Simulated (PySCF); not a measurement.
Intended: CF4, triplet, at the geometry of the source list (a higher spin typed on purpose: for a closed-shell molecule this is an excited state) (in this run its highest filled SCF level lies above zero, so its values depend strongly on the basis, on diffuse functions most of all), PySCF with PBE0/cc-pVDZ, IEF-PCM(water).

Input for PySCF:
```python
from pyscf import gto, scf, dft, solvent

mol = gto.M(
    atom='''
F    -0.027800   -1.045500   -0.795900
C    -0.000400   -0.000000    0.000500
F    -0.166600    1.095200   -0.707500
F    -0.964300   -0.100000    0.886200
F     1.159200    0.050300    0.616800
''',
    basis='cc-pvdz',
    charge=0,
    spin=2,
    verbose=4,
)

mf = dft.UKS(mol)
mf.xc = 'pbe0'
mf = mf.PCM()
mf.with_solvent.method = 'IEF-PCM'
mf.with_solvent.eps = 1.78
mf.kernel()
```

It wrote (shortened):

```
PySCF version 2.14.0

[INPUT] verbose = 4
[INPUT] num. atoms = 5
[INPUT] num. electrons = 42
[INPUT] charge = 0
[INPUT] spin (= nelec alpha-beta = 2S) = 2
[INPUT] symmetry False subgroup None
[INPUT] Mole.unit = angstrom
[INPUT] Symbol           X                Y                Z      unit          X                Y                Z       unit  Magmom
[...]
nuclear repulsion = 206.834020761761
number of shells = 25
number of NR pGTOs = 130
number of NR cGTOs = 70
basis = cc-pvdz
ecp = {}

******** <class 'pyscf.solvent._attach_solvent.PCMUKS'> ********
method = PCMUKS
initial guess = minao
damping factor = 0
level_shift factor = 0
DIIS = <class 'pyscf.scf.diis.CDIIS'>
diis_start_cycle = 1
diis_space = 8
diis_damp = 0
SCF conv_tol = 1e-09
SCF conv_tol_grad = None
SCF max_cycles = 50
direct_scf = True
direct_scf_tol = 1e-13
number electrons alpha = 22  beta = 20
XC library pyscf.dft.libxc version 7.1.2
    S. Lehtola, C. Steigemann, M. J. T. Oliveira, and M. A. L. Marques,  SoftwareX 7, 1–5 (2018)
XC functionals = pbe0
    C. Adamo and V. Barone,  J. Chem. Phys. 110, 6158 (1999)
    M. Ernzerhof and G. E. Scuseria,  J. Chem. Phys. 110, 5029 (1999)
radial grids:
    Treutler-Ahlrichs [JCP 102, 346 (1995); DOI:10.1063/1.469408] (M4) radial grids

becke partition: Becke, JCP 88, 2547 (1988); DOI:10.1063/1.454033
pruning grids: <function nwchem_prune>
grids dens level: 3
symmetrized grids: False
atomic radii adjust function: <function treutler_atomic_radii_adjust>
small_rho_cutoff = 0
******** <class 'pyscf.solvent.pcm.PCM'> (In testing) ********

WARN: PCM is an experimental feature. It is still in testing.
Features and APIs may be changed in the future.

lebedev_order = 29 (302 grids per sphere)
eps = 1.78
frozen = False
Set gradient conv threshold to 3.16228e-05
tot grids = 71168
PCM E_diel = -0.000166882110293503
Solvent Energy = -0.000166882110293503
init E= -437.93160492599

PCM E_diel = -0.00140197841587341
Solvent Energy = -0.00140197841587341
cycle= 1 E= -436.450336200599  delta_E= 1.48  |g|= 0.532  |ddm|= 5.74

PCM E_diel = -0.00753375469254196
Solvent Energy = -0.00753375469254196
cycle= 2 E= -436.189622631239  delta_E= 0.261  |g|= 1.02  |ddm|= 2.57

PCM E_diel = -0.00183174937413158
Solvent Energy = -0.00183174937413158
cycle= 3 E= -436.500396145697  delta_E= -0.311  |g|= 0.38  |ddm|= 2.19

PCM E_diel = -0.000243702552130804
Solvent Energy = -0.000243702552130804
cycle= 4 E= -436.552226989132  delta_E= -0.0518  |g|= 0.0382  |ddm|= 0.877

[...]

PCM E_diel = -0.000405071999693816
Solvent Energy = -0.000405071999693816
cycle= 32 E= -436.566150835809  delta_E= -1.28e-05  |g|= 0.000633  |ddm|= 0.061

PCM E_diel = -0.000403542047955952
Solvent Energy = -0.000403542047955952
cycle= 33 E= -436.566152153482  delta_E= -1.32e-06  |g|= 0.000348  |ddm|= 0.00662

PCM E_diel = -0.000404238103787015
Solvent Energy = -0.000404238103787015
cycle= 34 E= -436.566157313474  delta_E= -5.16e-06  |g|= 0.000424  |ddm|= 0.0416

PCM E_diel = -0.000403147718291166
Solvent Energy = -0.000403147718291166
cycle= 35 E= -436.566157301411  delta_E= 1.21e-08  |g|= 0.000317  |ddm|= 0.00486

PCM E_diel = -0.000405208355903058
Solvent Energy = -0.000405208355903058
cycle= 36 E= -436.566158316476  delta_E= -1.02e-06  |g|= 0.00104  |ddm|= 0.0281

PCM E_diel = -0.000404299522520156
Solvent Energy = -0.000404299522520156
cycle= 37 E= -436.566158830989  delta_E= -5.15e-07  |g|= 0.000399  |ddm|= 0.0112

PCM E_diel = -0.000403763554962528
Solvent Energy = -0.000403763554962528
cycle= 38 E= -436.566158945455  delta_E= -1.14e-07  |g|= 0.000134  |ddm|= 0.00212

PCM E_diel = -0.000403879018292056
Solvent Energy = -0.000403879018292056
cycle= 39 E= -436.566159036016  delta_E= -9.06e-08  |g|= 0.00012  |ddm|= 0.00223

PCM E_diel = -0.000403849458085899
Solvent Energy = -0.000403849458085899
cycle= 40 E= -436.566159147421  delta_E= -1.11e-07  |g|= 6.13e-05  |ddm|= 0.00395

PCM E_diel = -0.000403938042624073
Solvent Energy = -0.000403938042624073
cycle= 41 E= -436.566159225401  delta_E= -7.8e-08  |g|= 4.38e-05  |ddm|= 0.00398

PCM E_diel = -0.000403971346311044
Solvent Energy = -0.000403971346311044
cycle= 42 E= -436.566159249284  delta_E= -2.39e-08  |g|= 2.13e-05  |ddm|= 0.00257

PCM E_diel = -0.000403985291210999
Solvent Energy = -0.000403985291210999
cycle= 43 E= -436.566159254877  delta_E= -5.59e-09  |g|= 1.34e-05  |ddm|= 0.00108

PCM E_diel = -0.00040401045497293
Solvent Energy = -0.00040401045497293
cycle= 44 E= -436.566159256871  delta_E= -1.99e-09  |g|= 6.06e-06  |ddm|= 0.000764

PCM E_diel = -0.000404017328183821
Solvent Energy = -0.000404017328183821
cycle= 45 E= -436.566159257227  delta_E= -3.55e-10  |g|= 4.11e-06  |ddm|= 0.000247

PCM E_diel = -0.000404011670982749
Solvent Energy = -0.000404011670982749
Extra cycle  E= -436.566159257259  delta_E= -3.18e-11  |g|= 7.31e-06  |ddm|= 5.64e-05
converged SCF energy = -436.566159257259  <S^2> = 2.0051801  2S+1 = 3.0034514
```

Diagnose this run.

The optical dielectric constant of water was typed for the static one. The run ends without an error, but with the wrong result: -436.56616 Eh against -436.56702 Eh for the correct input (0.537 kcal/mol). Mend: 78.3553.
```diff
 mf.with_solvent.method = 'IEF-PCM'
-mf.with_solvent.eps = 1.78
+mf.with_solvent.eps = 78.3553
 mf.kernel()
```
